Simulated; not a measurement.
Zinc-blende HgS (metastable phase), treated with r²SCAN (plane waves, PAW).

Run with plane-wave cutoff 560 eV, 10×10×10 k mesh, Fermi–Dirac smearing 0.01 eV, scalar-relativistic PAW data made under PBE.

Results at a series of volumes:

```
V (Å³/atom)  E − E_lowest (meV/atom)
-----------  -----------------------
24.482                         19.32
25.002                          8.24
25.523                          1.98
26.044                          0.00
26.565                          1.83
27.086                          7.05
27.607                         15.29
```

Q: Fit the third-order Birch–Murnaghan equation and give B0 and B′.

A: V0 = 26.044 Å³/atom, B0 = 58.5 GPa, B′ = 4.8 (fit to the energies at full precision).

Measured, for comparison: equilibrium volume per atom 24.91 Å³/atom (295 K, no zero-point or thermal correction; as tabulated in Cardona et al. (2009), arXiv:0908.2634). Computed less measured: equilibrium volume per atom +4.5 %.

Spin–orbit coupling is not included; it can shift volumes and moduli of such heavy elements.

The computed numbers hold no vibrational or temperature effects.

It cost very roughly 80 core-seconds of CPU time.

The program is a quantum-chemistry and plane-wave code.
